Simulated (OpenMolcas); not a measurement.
# A workflow on NH (SMILES [NH])

We compute a series of 9 runs (ROHF/3-21G, CASSCF(6,5)/3-21G, CASPT2(6,5)/3-21G, CASPT2[IPEA 0](6,5)/3-21G, SC-NEVPT2(6,5)/3-21G, PC-NEVPT2(6,5)/3-21G, MC-PDFT[tPBE](6,5)/3-21G, MRCI(6,5)/3-21G, and more) of NH. 

The results are computed with OpenMolcas 26.06.

**Experimental background.**

Q: What is the bond length?
A: The isotope-independent Born–Oppenheimer equilibrium distance is 103.606721 ± 0.000013 pm, derived from a Dunham analysis of rotational and ro-vibrational data for NH, ¹⁵NH, ND and ¹⁵ND [1].

Q: What are the rotational constants of ¹⁵ND?
A: Millimetre and submillimetre-wave spectroscopy of a discharge in ¹⁵N₂, D₂ and argon, in a cell cooled by liquid nitrogen, gives B₀ = 261083.4809 ± 0.0096 MHz and B₁ = 253597.797 ± 0.024 MHz, with 1σ statistical errors [1]. Zero-point motion places B₀ about 1.4 % below the equilibrium constant, as half the step from B₀ to B₁ shows.

Q: How large is the spin-spin splitting?
A: For ¹⁵ND in v = 0, the same spectra give the electron spin-spin parameter λ₀ = 27544.852 ± 0.022 MHz [1]; the zero-field splitting D is 2λ.

Q: What are the hyperfine constants?
A: In v = 0 of ¹⁵ND, the Fermi contact constants b_F are −26.519 ± 0.020 MHz for ¹⁵N and −10.062 ± 0.021 MHz for D, and the dipolar constants c are 95.154 ± 0.056 MHz and 14.236 ± 0.078 MHz [1]. The deuterium quadrupole coupling eQq is 0.271 ± 0.093 MHz [1], so its 1σ error is about a third of the value.

Q: Where does NH emit?
A: A peak at 336.0 nm in the optical emission of an Ar/H₂/N₂ hollow cathode discharge is attributed, with reference to earlier work, to the A ³Π–X ³Σ⁻ band [2]. It is the position of an emission band, not a vertical excitation energy.

Sources

[1] "The rotational spectrum of $^{15}$ND. Isotopic-independent Dunham-type analysis of the imidogen radical" (2018, arXiv:1811.02370)
[2] "Generation of Ammonia in a Pulsed Hollow Cathode Discharge Operated in an Ar/H2/N2 Gas Mixture Detected by Fourier Transform Infrared" (2024, doi:10.1021/acssuschemeng.4c08054)

This is context; the session makes no direct comparison.

## (1) The system as given

The species is NH (2 atoms), meant as a triplet with charge 0. SMILES: `[NH]`. The N1–H2 distance was set to 1.295 Å, away from the relaxed value.

Bond lengths: N1–H2 1.295 Å.

## (2) A single-point energy at ROHF/3-21G (run 1)

File step1.input:

```
* HN Hartree-Fock

&GATEWAY
  BasLib=$CurrDir
  Coord
  2
  angstrom
  N        0.000000       0.000000      -0.259090
  H        0.000000       0.000000       1.036210
  Basis=3-21G
  Group=NoSym

&SEWARD

&SCF
  UHF
  Spin=3
  PrOrbitals=1 1

&RASSCF
  FileOrb=$Project.UnaOrb
  Spin=3
  Nactel=2 0 0
  Inactive=3
  Ras2=2
  OutOrbitals=Canonical
  OrbListing=Nothing
```

The basis set 3-21G is read from a file made from the Basis Set Exchange's data (not shown).

Run with:

```console
$ export MOLCAS_MEM=1860
$ pymolcas step1.input > step1.log
```

The program printed:

```text
--- Start Module: gateway ---
[...]
--- Stop Module: gateway /rc=_RC_ALL_IS_WELL_ ---
[...]
      Basis functions           11
[...]
--- Start Module: scf ---
[...]
       Convergence after  14 Iterations
[...]
::    Total SCF energy                                -54.6368579964
[...]
      Total spin, S                                     1.0326969188
[...]
--- Stop Module: scf /rc=_RC_ALL_IS_WELL_ ---
--- Start Module: rasscf ---
[...]
      Number of active orbitals                  2
[...]
      Spin quantum number                      1.0
[...]
      Active orbitals                            2
[...]
      Number of CSFs                             1
[...]
      Number of root(s) required                 1
[...]
      Convergence after  6 iterations
[...]
      printout of CI-coefficients larger than  0.05 for root  1
      energy=     -54.629163
      conf/sym  11     Coeff  Weight
             1  uu   1.00000 1.00000
      Natural orbitals and occupation numbers for root  1
      sym 1:   1.000000   1.000000
      ************************************************************************************************************************
      *                                                    Final results                                                     *
[...]
::    RASSCF root number  1 Total energy:    -54.62916283
[...]
      Total electronic charge=    8.000000
      Total            charge=   -0.000000
[...]
      Dipole Moment (debye):
      Origin of the operator (angstrom)=    0.0000    0.0000   -0.1721
                   X=  9.7812E-17               Y= -5.6129E-16               Z=  1.3837E+00           Total=  1.3837E+00
      Quadrupole Moment (debye*angstrom):
[...]
--- Stop Module: rasscf /rc=_RC_ALL_IS_WELL_ ---
[...]
```

Wall time 1.9 s (1 thread of Arm Neoverse V2, shared host); peak memory 0.37 GiB.

## (3) A single-point energy at CASSCF(6,5)/3-21G (run 2)

File step2.input:

```
* HN CASSCF

&GATEWAY
  BasLib=$CurrDir
  Coord
  2
  angstrom
  N        0.000000       0.000000      -0.259090
  H        0.000000       0.000000       1.036210
  Basis=3-21G
  Group=NoSym

&SEWARD

&RASSCF
  FileOrb=$CurrDir/step1.RasOrb
  Spin=3
  Nactel=6 0 0
  Inactive=1
  Ras2=5
  OrbListing=Nothing
  OrbAppear=Compact
```

The basis set 3-21G is read from a file made from the Basis Set Exchange's data (not shown).

Run with:

```console
$ export MOLCAS_MEM=1860
$ pymolcas step2.input > step2.log
```

The program printed:

```text
--- Start Module: gateway ---
[...]
--- Stop Module: gateway /rc=_RC_ALL_IS_WELL_ ---
--- Start Module: seward ---
[...]
      Basis functions           11
--- Stop Module: seward /rc=_RC_ALL_IS_WELL_ ---
--- Start Module: rasscf ---
[...]
      Number of active orbitals                  5
[...]
      Spin quantum number                      1.0
[...]
      Active orbitals                            5
[...]
      Number of CSFs                            45
[...]
      Number of root(s) required                 1
[...]
      Convergence after  9 iterations
[...]
      printout of CI-coefficients larger than  0.05 for root  1
      energy=     -54.669638
      conf/sym  11111     Coeff  Weight
             1  22uu0  -0.97715 0.95482
             8  2uduu   0.07571 0.00573
            15  2uuud  -0.06182 0.00382
            30  20uu2   0.17874 0.03195
      Natural orbitals and occupation numbers for root  1
      sym 1:   1.997646   1.924492   1.000000   1.000000   0.077862
      ************************************************************************************************************************
      *                                                    Final results                                                     *
[...]
::    RASSCF root number  1 Total energy:    -54.66963766
[...]
      Total electronic charge=    8.000000
      Total            charge=   -0.000000
[...]
      Dipole Moment (debye):
      Origin of the operator (angstrom)=    0.0000    0.0000   -0.1721
                   X= -2.6736E-16               Y=  1.3027E-14               Z=  1.1706E+00           Total=  1.1706E+00
      Quadrupole Moment (debye*angstrom):
[...]
--- Stop Module: rasscf /rc=_RC_ALL_IS_WELL_ ---
[...]
```

Run time: 1.4 s. Hardware: 1 thread of Arm Neoverse V2, shared host; peak memory 0.37 GiB.

Runs 3 to 8 aren't shown in full; the table further down has their settings and results.

## (4) The energy at MRACPF(6,5)/3-21G (run 9)

File step9.inp:

```
* HN MR-ACPF

&GATEWAY
 BasLib=$CurrDir
 Coord
 2
 angstrom
 N        0.000000       0.000000      -0.259090
 H        0.000000       0.000000       1.036210
 Basis=3-21G
 Group=NoSym

&SEWARD

&RASSCF
 FileOrb=$CurrDir/step2.RasOrb
 Spin=3
 Nactel=6 0 0
 Inactive=1
 Ras2=5
 OrbListing=Nothing
 OrbAppear=Compact

&MOTRA
 LumOrb
 Frozen=1

&GUGA
 Electrons=6
 Spin=3
 Inactive=0
 Active=5
 CIAll=1

&MRCI
 ACPF
```

The basis set 3-21G is read from a file made from the Basis Set Exchange's data (not shown).

Run with:

```console
$ export MOLCAS_MEM=1860
$ pymolcas step9.inp > step9.log
```

The program printed:

```text
--- Start Module: gateway ---
[...]
--- Stop Module: gateway /rc=_RC_ALL_IS_WELL_ ---
[...]
      Basis functions           11
[...]
      Number of active orbitals                  5
[...]
      Spin quantum number                      1.0
[...]
      Active orbitals                            5
[...]
      Number of CSFs                            45
[...]
      Number of root(s) required                 1
[...]
      Convergence after  4 iterations
[...]
      printout of CI-coefficients larger than  0.05 for root  1
      energy=     -54.669638
      conf/sym  11111     Coeff  Weight
             1  22uu0  -0.97715 0.95482
             8  2uduu   0.07571 0.00573
            15  2uuud  -0.06182 0.00382
            30  20uu2   0.17874 0.03195
      Natural orbitals and occupation numbers for root  1
      sym 1:   1.997646   1.924492   1.000000   1.000000   0.077862
      ************************************************************************************************************************
      *                                                    Final results                                                     *
[...]
::    RASSCF root number  1 Total energy:    -54.66963766
[...]
      Dipole Moment (debye):
      Origin of the operator (angstrom)=    0.0000    0.0000   -0.1721
                   X=  6.9334E-17               Y= -5.4177E-14               Z=  1.1706E+00           Total=  1.1706E+00
      Quadrupole Moment (debye*angstrom):
[...]
      *** WARNING: Default frozen orbitals is overwritten by user input.
      *** Default values:   1
[...]
--- Start Module: guga ---
[...]
--- Stop Module: guga /rc=_RC_ALL_IS_WELL_ ---
--- Start Module: mrci ---
[...]
       USE THE DEFAULT ACPF G-VALUE GFAC=  0.33333333333333331
[...]
    MR ACPF CALCULATION.
[...]
            REFERENCE CI ENERGY:   -54.66963766
[...]
        ACPF CORRELATION ENERGY:    -0.04124806
                    ACPF ENERGY:   -54.71088572
[...]
      Total electronic charge=    8.000000
      Total            charge=   -0.000000
[...]
  ACPF State   1     Total energy:    -54.71088572
[...]
--- Stop Module: mrci /rc=_RC_ALL_IS_WELL_ ---
[...]
```

Wall time 1.5 s (1 thread of Arm Neoverse V2, shared host); peak memory 0.37 GiB.

## (5) All runs side by side

```
run                      level   active rule  inactive  energy (Eh)  dipole moment (D) of the reference  wall time
  1                 ROHF/3-21G             –         –   -54.629163                                1.38      1.9 s
  2          CASSCF(6,5)/3-21G  full valence         1   -54.669638                                1.17      1.4 s
  3          CASPT2(6,5)/3-21G  full valence         1   -54.705884                                1.17      1.4 s
  4  CASPT2[IPEA 0](6,5)/3-21G  full valence         1   -54.707192                                1.17      1.4 s
  5       SC-NEVPT2(6,5)/3-21G  full valence         1   -54.702298                                1.17      1.4 s
  6       PC-NEVPT2(6,5)/3-21G  full valence         1   -54.702663                                1.17      1.4 s
  7   MC-PDFT[tPBE](6,5)/3-21G  full valence         1   -54.816965                                1.17      1.6 s
  8            MRCI(6,5)/3-21G  full valence         1   -54.710534                                1.17      1.5 s
  9          MRACPF(6,5)/3-21G  full valence         1   -54.710886                                1.17      1.5 s
```

## (6) Summary of results

| quantity | value |
| --- | --- |
| run 9, MRACPF(6,5)/3-21G: total energy | -54.71089 Eh |
| run 9, MRACPF(6,5)/3-21G: dipole moment (CASSCF density) | 1.17 D |

What this shows: Below the ROHF energy at the same shape and in the same basis (3-21G): CASSCF(6,5) -40.5 mEh; CASPT2(6,5) -76.7 mEh; CASPT2[IPEA 0](6,5) -78.0 mEh; SC-NEVPT2(6,5) -73.1 mEh; PC-NEVPT2(6,5) -73.5 mEh; MRCI(6,5) -81.4 mEh. Active-space methods hold only the correlation inside their space unless a perturbation or CI step follows. All runs together took 14 s, the longest 1.9 s.
